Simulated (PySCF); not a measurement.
# (E)-diazene (N₂H₂): NMR shifts, electronic excitations and K edges in gas and solvents

Aim: compute the NMR shifts, electronic excitations and K edges of (E)-diazene (N₂H₂) (`[H]/N=N/[H]`), and see what a dielectric continuum does where one was used.

Computed with PySCF 2.14.0, with density-fitted response routines of our own, on a single molecule, in the gas phase or a continuum. Atoms count from 0, in the outputs and in this text.

**What was measured.**

NIST CCCBDB Release 22 (SRD 101), experimental dipoles reports, for the gas: dipole moment 0 D.

The runs below are set against these values where they give the same quantity.

## (1) Starting geometry

4 atoms, charge 0, multiplicity 1; geometry from: GFN2-xTB. The atoms were then displaced at random by about 0.01 Å, so the start is not that level's minimum.

Bonds of the start (Å): H0–N1 1.00, N1–N2 1.22, N2–H3 1.08.

## (2) Geometry optimisation at PBE0-D3(BJ)/def2-SVP

Job settings and geometry (Å):

```
{"job": {"xc": "PBE0", "basis": "def2-SVP", "d3": "d3bj", "grid": 1, "shake": 0.01, "kind": "geom"}, "charge": 0, "multiplicity": 1}
H     -1.340090     0.117980     0.041070
N     -0.480740    -0.393500    -0.032740
N      0.459920     0.388900     0.010530
H      1.398910    -0.138750    -0.051860
```

On the command line:

```
> OMP_NUM_THREADS=1 python probes_run.py task.json out
```

One launch serves the whole session: the jobs run in the order shown.

Standard output:

```text
step   0  E = -110.42536021  max force = 0.032468
step   1  E = -110.42085264  max force = 0.021273
step   2  E = -110.42691891  max force = 0.009977
step   3  E = -110.42825760  max force = 0.003226
step   4  E = -110.42828083  max force = 0.002225
step   5  E = -110.42830936  max force = 0.000024
step   6  E = -110.42830937  max force = 0.000019
optimisation converged
```

Run time: 2.2 s. Hardware: 1 thread of Arm Neoverse V1, shared host; peak memory 0.25 GiB.

Relaxation path: (the energy doesn't fall at every step)

```csv
step,energy from step 0 (eV),largest force component (eV/Å)
0,0.0000,1.6696
1,0.1227,1.0939
2,-0.0424,0.5130
3,-0.0788,0.1659
4,-0.0795,0.1144
5,-0.0803,0.0012
6,-0.0803,0.0010
```

Distances of close pairs at the start and the end, largest changes first:

```csv
bond,before (Å),after (Å),change (Å)
N2–H3,1.079,1.039,-0.040
H0–N1,1.003,1.039,+0.037
N1–N2,1.224,1.232,+0.007
```

The end geometry stands in the next job.

```csv
at the end point,value
point group (found at 0.08 Å tolerance),C2h
"rotational constants (GHz, main isotopes)","300.6, 40.037, 35.332"
dipole moment (D),0.00
```

## (3) NMR shieldings: PBE0/pcSseg-1 in methanol

Job settings and geometry (Å):

```
{"job": {"kind": "nmr", "xc": "PBE0", "basis": "pcSseg-1", "solvent": "methanol", "pop": true}, "charge": 0, "multiplicity": 1}
H     -0.802946     0.050996     1.070651
N     -0.297911    -0.438275     0.305287
N      0.316530     0.425595    -0.321758
H      0.821549    -0.063747    -1.087082
```

With the program's defaults for keys left out, this is: GIAO PBE0/pcSseg-1 NMR shielding, non-relativistic, IEF-PCM methanol.

Standard output:

```text
coarse grid: 3368 points
cycle   1  E = -110.4955802140  dE =  1.282e-01  |g| = 1.595e-01  |ddm| = 1.774e+00
cycle   2  E = -110.5003575585  dE = -4.777e-03  |g| = 4.744e-02  |ddm| = 1.570e-01
cycle   3  E = -110.5007144832  dE = -3.569e-04  |g| = 1.338e-02  |ddm| = 4.268e-02
cycle   4  E = -110.5007494345  dE = -3.495e-05  |g| = 3.965e-03  |ddm| = 1.207e-02
cycle   5  E = -110.5007533732  dE = -3.939e-06  |g| = 4.453e-04  |ddm| = 4.838e-03
final grid: 32728 points
cycle   6  E = -110.5077675565  dE = -9.055e-06  |g| = 4.431e-03  |ddm| = 1.007e-02
cycle   7  E = -110.5077679414  dE = -3.850e-07  |g| = 4.263e-03  |ddm| = 6.101e-03
cycle   8  E = -110.5077718193  dE = -3.878e-06  |g| = 6.262e-05  |ddm| = 3.007e-03
cycle   9  E = -110.5077718201  dE = -8.189e-10  |g| = 1.746e-05  |ddm| = 7.365e-05
converged SCF energy = -110.5077718201

GIAO shielding tensors (ppm)
atom      isotropic    diamagn.    paramagn.     s11        s22        s33       span
  0 H       13.577      29.343     -15.767     -7.470     22.380     25.821     33.291
  1 N     -412.134     317.622    -729.756  -1173.838   -231.841    169.275   1343.113
  2 N     -412.126     317.652    -729.778  -1173.818   -231.837    169.276   1343.094
  3 H       13.578      29.312     -15.734     -7.467     22.379     25.821     33.288
```

Run time: 1.1 s. Hardware: 1 thread of Arm Neoverse V1, shared host; peak memory 0.27 GiB.

The references, computed at this level on geometries of the same kind, shield at (ppm): ¹H TMS 31.24, ¹⁵N NH3 268.5. Their shielding less the atom's gives the shift. The references are single molecules in the same continuum, so shifts against H2O, NH3, PH3, H3PO4 or CFCl3 are not on the usual liquid scales and can be off by tens of ppm. Atoms listed in one row are averaged.

```csv
atoms,environment,σ (ppm),δ (ppm)
"H0, H3",hydrogen on an azo nitrogen,13.58,17.66
"N1, N2",azo nitrogen,-412.1,680.6
```

Charges from the same density, by scheme (e):

```csv
atoms,Mulliken,IAO,Hirshfeld,ESP fit
"N1, N2",-0.21,-0.28,-0.13,-0.37
```

Mayer bond orders: N1–N2 1.92.

## (4) NMR shieldings: PBE0/pcSseg-1 in tetrahydrofuran

Job settings and geometry (Å):

```
{"job": {"kind": "nmr", "xc": "PBE0", "basis": "pcSseg-1", "solvent": "tetrahydrofuran", "pop": false}, "charge": 0, "multiplicity": 1}
H     -0.802946     0.050996     1.070651
N     -0.297911    -0.438275     0.305287
N      0.316530     0.425595    -0.321758
H      0.821549    -0.063747    -1.087082
```

With the program's defaults for keys left out, this is: GIAO PBE0/pcSseg-1 NMR shielding, non-relativistic, IEF-PCM tetrahydrofuran.

Standard output:

```text
coarse grid: 3368 points
cycle   1  E = -110.4944071397  dE =  1.294e-01  |g| = 1.609e-01  |ddm| = 1.774e+00
cycle   2  E = -110.4991838139  dE = -4.777e-03  |g| = 4.817e-02  |ddm| = 1.542e-01
cycle   3  E = -110.4995518466  dE = -3.680e-04  |g| = 1.395e-02  |ddm| = 4.338e-02
cycle   4  E = -110.4995899776  dE = -3.813e-05  |g| = 3.845e-03  |ddm| = 1.218e-02
cycle   5  E = -110.4995936061  dE = -3.628e-06  |g| = 4.187e-04  |ddm| = 4.523e-03
final grid: 32728 points
cycle   6  E = -110.5066181211  dE = -9.033e-06  |g| = 4.424e-03  |ddm| = 1.011e-02
cycle   7  E = -110.5066184798  dE = -3.587e-07  |g| = 4.271e-03  |ddm| = 6.119e-03
cycle   8  E = -110.5066223754  dE = -3.896e-06  |g| = 6.348e-05  |ddm| = 3.026e-03
cycle   9  E = -110.5066223762  dE = -8.082e-10  |g| = 1.720e-05  |ddm| = 7.159e-05
converged SCF energy = -110.5066223762

GIAO shielding tensors (ppm)
atom      isotropic    diamagn.    paramagn.     s11        s22        s33       span
  0 H       13.519      29.406     -15.887     -7.786     22.520     25.824     33.609
  1 N     -413.996     317.465    -731.461  -1179.859   -229.576    167.448   1347.307
  2 N     -413.988     317.495    -731.483  -1179.839   -229.572    167.448   1347.288
  3 H       13.520      29.375     -15.854     -7.782     22.519     25.824     33.607
```

Wall time 0.58 s (1 thread of Arm Neoverse V1, shared host); peak memory 0.27 GiB.

In short: δ N1 682.1, H0 17.72 ppm (means over like atoms).

## (5) Excited states and response: B3LYP/def2-SVPD

Job settings and geometry (Å):

```
{"job": {"kind": "uv", "xc": "B3LYP", "basis": "def2-SVPD", "dynamic": true, "nstates": 6, "ntriplets": 0}, "charge": 0, "multiplicity": 1}
H     -0.802946     0.050996     1.070651
N     -0.297911    -0.438275     0.305287
N      0.316530     0.425595    -0.321758
H      0.821549    -0.063747    -1.087082
```

Level: TDDFT B3LYP/def2-SVPD, vertical, gas phase, core orbitals frozen in the response.

Standard output:

```text
coarse grid: 3368 points
cycle   1  E = -110.5521454789  dE =  1.242e-01  |g| = 1.481e-01  |ddm| = 2.359e+00
cycle   2  E = -110.5565814739  dE = -4.436e-03  |g| = 6.204e-02  |ddm| = 6.628e-01
cycle   3  E = -110.5572993728  dE = -7.179e-04  |g| = 2.510e-02  |ddm| = 1.907e-01
cycle   4  E = -110.5574465766  dE = -1.472e-04  |g| = 3.094e-03  |ddm| = 4.753e-02
cycle   5  E = -110.5574488887  dE = -2.312e-06  |g| = 3.093e-04  |ddm| = 3.787e-03
final grid: 32728 points
cycle   6  E = -110.5677002340  dE = -8.474e-06  |g| = 2.937e-03  |ddm| = 2.118e-02
cycle   7  E = -110.5676996991  dE =  5.349e-07  |g| = 3.310e-03  |ddm| = 1.143e-02
cycle   8  E = -110.5677023336  dE = -2.634e-06  |g| = 5.917e-05  |ddm| = 5.905e-03
cycle   9  E = -110.5677023343  dE = -7.435e-10  |g| = 1.290e-05  |ddm| = 1.195e-04
converged SCF energy = -110.5677023343

Static polarisability (au): isotropic 17.838, principal 12.332 16.710 24.471

Singlet excitations
state   eV       nm        f      main configurations
  1   3.1995    387.5   0.00000   H->L 1.00
  2   6.6306    187.0   0.00000   H->L+1 1.00
  3   7.2196    171.7   0.09340   H->L+2 1.00
  4   8.6896    142.7   0.01545   H-2->L 0.99
  5   9.5864    129.3   0.30991   H-1->L 0.63, H->L+3 0.33
  6   9.7372    127.3   0.00000   H-3->L 0.98
```

Run time: 1 s. Hardware: 1 thread of Arm Neoverse V1, shared host; peak memory 0.28 GiB.

The orbitals next to the gap, with their largest atomic shares:

```csv
orbital,eV,atoms
HOMO−3,-13.64,"N2 38 %, N1 38 %, H3 12 %"
HOMO−2,-12.27,"N2 45 %, N1 45 %, H3 5 %"
HOMO−1,-11.19,"N1 46 %, N2 46 %, H3 4 %"
HOMO,-6.88,"N1 42 %, N2 42 %, H0 8 %"
LUMO,-1.87,"N2 46 %, N1 46 %"
LUMO+1,1.03,"N1 28 %, N2 28 %, H0 22 %"
LUMO+2,1.49,"H3 42 %, H0 42 %, N2 8 %"
```

With each of the 6 states as a Gaussian band of 0.4 eV half-width at 1/e, the curve within the window shown has maxima at 172 nm (ε 3,800), 130 nm (ε 13,000) L/(mol cm). Beyond the last state computed it falls off for lack of states. The curve at chosen wavelengths:

```csv
nm,ε (L/mol/cm)
124,3523
138,1958
152,137
166,2392
180,2047
195,43
209,0
223,0
237,0
251,0
265,0
279,0
293,0
308,0
322,0
336,0
350,0
364,0
378,0
392,0
406,0
421,0
435,0
449,0
463,0
477,0
```

Further results of this job:

```csv
property,computed,measured
dipole moment (D),0.00,0.00
polarisability (Å³),2.64,–
HOMO–LUMO gap (eV),5.02,–
−ε(HOMO) (eV),6.88,–
C6 with itself (au),144,–
```

Measured: gas; NIST CCCBDB Release 22 (SRD 101), experimental dipoles.

## (6) TDDFT and polarisability: B3LYP/def2-SVPD in methanol

Job settings and geometry (Å):

```
{"job": {"kind": "uv", "xc": "B3LYP", "basis": "def2-SVPD", "solvent": "methanol", "nstates": 6, "ntriplets": 0}, "charge": 0, "multiplicity": 1}
H     -0.802946     0.050996     1.070651
N     -0.297911    -0.438275     0.305287
N      0.316530     0.425595    -0.321758
H      0.821549    -0.063747    -1.087082
```

With the program's defaults for keys left out, this is: TDDFT B3LYP/def2-SVPD, vertical, IEF-PCM methanol (non-equilibrium linear response), core orbitals frozen in the response.

Standard output:

```text
coarse grid: 3368 points
cycle   1  E = -110.5598727983  dE =  1.167e-01  |g| = 1.365e-01  |ddm| = 2.356e+00
cycle   2  E = -110.5638723857  dE = -4.000e-03  |g| = 5.222e-02  |ddm| = 5.797e-01
cycle   3  E = -110.5643670740  dE = -4.947e-04  |g| = 1.993e-02  |ddm| = 1.369e-01
cycle   4  E = -110.5644591126  dE = -9.204e-05  |g| = 3.226e-03  |ddm| = 4.623e-02
cycle   5  E = -110.5644620569  dE = -2.944e-06  |g| = 3.534e-04  |ddm| = 4.293e-03
final grid: 32728 points
cycle   6  E = -110.5746437715  dE = -8.730e-06  |g| = 2.935e-03  |ddm| = 2.203e-02
cycle   7  E = -110.5746433761  dE =  3.953e-07  |g| = 3.218e-03  |ddm| = 1.123e-02
cycle   8  E = -110.5746458487  dE = -2.473e-06  |g| = 6.106e-05  |ddm| = 5.936e-03
cycle   9  E = -110.5746458497  dE = -9.776e-10  |g| = 2.228e-05  |ddm| = 1.776e-04
converged SCF energy = -110.5746458497

Static polarisability (au): isotropic 22.396, principal 15.076 21.189 30.923

Singlet excitations
state   eV       nm        f      main configurations
  1   3.2356    383.2   0.00000   H->L 1.00
  2   6.8494    181.0   0.00000   H->L+1 1.00
  3   7.6874    161.3   0.10207   H->L+2 1.00
  4   8.7369    141.9   0.01875   H-2->L 0.99
  5   9.3487    132.6   0.38918   H-1->L 0.54, H->L+3 0.43
  6   9.6237    128.8   0.00000   H-3->L 0.99
```

Run time: 0.89 s. Hardware: 1 thread of Arm Neoverse V1, shared host; peak memory 0.29 GiB.

This run: HOMO -6.87 eV, LUMO -1.79 eV; lowest singlet 3.24 eV.

## (7) Ultraviolet spectrum: B3LYP/def2-SVPD in tetrahydrofuran

Job settings and geometry (Å):

```
{"job": {"kind": "uv", "xc": "B3LYP", "basis": "def2-SVPD", "solvent": "tetrahydrofuran", "nstates": 6, "ntriplets": 0}, "charge": 0, "multiplicity": 1}
H     -0.802946     0.050996     1.070651
N     -0.297911    -0.438275     0.305287
N      0.316530     0.425595    -0.321758
H      0.821549    -0.063747    -1.087082
```

Level: TDDFT B3LYP/def2-SVPD, vertical, IEF-PCM tetrahydrofuran (non-equilibrium linear response), core orbitals frozen in the response.

Standard output:

```text
coarse grid: 3368 points
cycle   1  E = -110.5587053540  dE =  1.178e-01  |g| = 1.379e-01  |ddm| = 2.357e+00
cycle   2  E = -110.5627039065  dE = -3.999e-03  |g| = 5.334e-02  |ddm| = 5.901e-01
cycle   3  E = -110.5632202594  dE = -5.164e-04  |g| = 2.049e-02  |ddm| = 1.435e-01
cycle   4  E = -110.5633175317  dE = -9.727e-05  |g| = 3.149e-03  |ddm| = 4.599e-02
cycle   5  E = -110.5633202221  dE = -2.690e-06  |g| = 3.376e-04  |ddm| = 3.839e-03
final grid: 32728 points
cycle   6  E = -110.5735130342  dE = -8.710e-06  |g| = 2.929e-03  |ddm| = 2.188e-02
cycle   7  E = -110.5735126236  dE =  4.106e-07  |g| = 3.221e-03  |ddm| = 1.124e-02
cycle   8  E = -110.5735151032  dE = -2.480e-06  |g| = 6.081e-05  |ddm| = 5.908e-03
cycle   9  E = -110.5735151041  dE = -9.224e-10  |g| = 2.133e-05  |ddm| = 1.701e-04
converged SCF energy = -110.5735151041

Static polarisability (au): isotropic 21.574, principal 14.552 20.350 29.819

Singlet excitations
state   eV       nm        f      main configurations
  1   3.2229    384.7   0.00000   H->L 1.00
  2   6.8016    182.3   0.00000   H->L+1 1.00
  3   7.5913    163.3   0.10692   H->L+2 1.00
  4   8.7233    142.1   0.01925   H-2->L 0.99
  5   9.3342    132.8   0.39144   H-1->L 0.57, H->L+3 0.40
  6   9.6357    128.7   0.00000   H-3->L 0.99
```

Run time: 0.89 s. Hardware: 1 thread of Arm Neoverse V1, shared host; peak memory 0.29 GiB.

Key values: HOMO -6.86 eV, LUMO -1.80 eV; lowest singlet 3.22 eV.

## (8) Core excitations: BHandHLYP/aug-pcX-1+pcseg-1

Job settings and geometry (Å):

```
{"job": {"kind": "xas", "xc": "BHandHLYP", "basis": {"default": "aug-pcX-1", "H": "pcseg-1"}}, "charge": 0, "multiplicity": 1}
H     -0.802946     0.050996     1.070651
N     -0.297911    -0.438275     0.305287
N      0.316530     0.425595    -0.321758
H      0.821549    -0.063747    -1.087082
```

Method: core-valence-separated TDA BHandHLYP/aug-pcX-1 H:pcseg-1, K edges, non-relativistic, gas phase.

Standard output:

```text
coarse grid: 3368 points
cycle   1  E = -110.5361673293  dE =  1.030e-01  |g| = 2.157e-01  |ddm| = 1.903e+00
cycle   2  E = -110.5447430922  dE = -8.576e-03  |g| = 7.040e-02  |ddm| = 1.871e-01
cycle   3  E = -110.5455292848  dE = -7.862e-04  |g| = 2.588e-02  |ddm| = 7.194e-02
cycle   4  E = -110.5456737666  dE = -1.445e-04  |g| = 4.192e-03  |ddm| = 2.900e-02
cycle   5  E = -110.5456794275  dE = -5.661e-06  |g| = 4.753e-04  |ddm| = 6.022e-03
final grid: 32728 points
cycle   6  E = -110.5594176645  dE = -1.550e-05  |g| = 1.634e-03  |ddm| = 9.484e-03
cycle   7  E = -110.5594178985  dE = -2.339e-07  |g| = 1.200e-03  |ddm| = 2.535e-03
cycle   8  E = -110.5594181944  dE = -2.959e-07  |g| = 9.104e-05  |ddm| = 1.179e-03
cycle   9  E = -110.5594181971  dE = -2.673e-09  |g| = 1.219e-05  |ddm| = 1.351e-04
cycle  10  E = -110.5594181972  dE = -1.236e-10  |g| = 2.793e-06  |ddm| = 4.058e-05
converged SCF energy = -110.5594181972

N K edge
   eV          f      from atoms
  395.818   0.00000   N1 N2
  395.842   0.13942   N2 N1
  401.535   0.00000   N1 N2
  401.546   0.05741   N2 N1
  403.236   0.00727   N1 N2
  403.239   0.00000   N2 N1
  403.695   0.00000   N1 N2
  403.703   0.00971   N2 N1
  403.933   0.00000   N1 N2
  403.941   0.00578   N2 N1
  405.030   0.00796   N1 N2
  405.038   0.00000   N2 N1
```

Run time: 0.69 s. Hardware: 1 thread of Arm Neoverse V1, shared host; peak memory 0.3 GiB.

## (9) Side by side: NMR shifts

Shifts (ppm), means over like atoms, with basis size and wall time:

```csv
run,H0,N1,functions,time
PBE0/pcSseg-1 in methanol,17.66,680.6,44,1.1 s
PBE0/pcSseg-1 in tetrahydrofuran,17.72,682.1,44,0.58 s
```

The continuum's effect on the ground state:

```csv
solvent,ε,polarisation energy (Eh),μ (D)
tetrahydrofuran,7.43,-0.0065,0.00
methanol,32.61,-0.0078,0.00
```

## (10) Comparing the runs: electronic excitations

Excitations and ground-state properties, with basis size and wall time:

```csv
run,lowest singlet (eV),brightest (eV),f,gap (eV),α (Å³),μ (D),functions,time
B3LYP/def2-SVPD,3.20,9.59,0.310,5.02,2.64,0.00,56,1 s
B3LYP/def2-SVPD in methanol,3.24,9.35,0.389,5.08,3.32,0.00,56,0.89 s
B3LYP/def2-SVPD in tetrahydrofuran,3.22,9.33,0.391,5.07,3.20,0.00,56,0.89 s
```

The continuum's effect on the ground state:

```csv
solvent,ε,polarisation energy (Eh),μ (D)
tetrahydrofuran,7.43,-0.0064,0.00
methanol,32.61,-0.0077,0.00
```

## (11) Outcome

| quantity | value |
| --- | --- |
| point group | C2h |
| rotational constants (main isotopes) | 300.62, 40.04, 35.33 GHz |
| ¹H shifts against TMS (PBE0/pcSseg-1, methanol, means over atoms taken as alike) | 17.66 ppm |
| ¹⁵N shifts against NH3 (PBE0/pcSseg-1, methanol, means over atoms taken as alike) | 680.6 ppm |
| lowest singlet (B3LYP/def2-SVPD) | 3.20 eV (388 nm), f = 0.000 |
| brightest single state of those computed | state 5, 9.59 eV, f = 0.310 |
| N K edge | first line 395.82 eV, strongest 395.84 eV (f = 0.139) |
| range of the shift of N1 | 680.6 to 682.1 ppm |
| range of the lowest singlet | 3.20 to 3.24 eV |

**Reading.** The optimisation took 6 steps and gained 0.080 eV; among the close pairs (by a distance rule), N2–H3 changed most, from 1.079 to 1.039 Å. No frequency check was run at this level, so the end point may be a saddle. The first singlet state (HOMO→LUMO 1.00) lies at 3.20 eV and is dark; of the 6 states computed, the strongest absorption comes from state 5 at 9.59 eV. States above −ε(HOMO) lie where TDDFT describes them poorly and they hang on the basis; the brightest is among them. The dipole moment, 0.00 D, compares with 0.00 D measured. At the N edge the strongest single line lifts a 1s electron of N2 and N1 into LUMO (weight 0.91), 0.0 eV above the first line. Absolute edge energies from this method are off by several eV; spacings are better. In ppm, N1 (with its like atoms) moves most: its shift spreads over 1.4 ppm, from 680.6 (PBE0/pcSseg-1 in methanol) to 682.1 (PBE0/pcSseg-1 in tetrahydrofuran). The continuum holds electrostatics alone: no hydrogen bonds to the solvent, and the gas-phase geometry is kept.
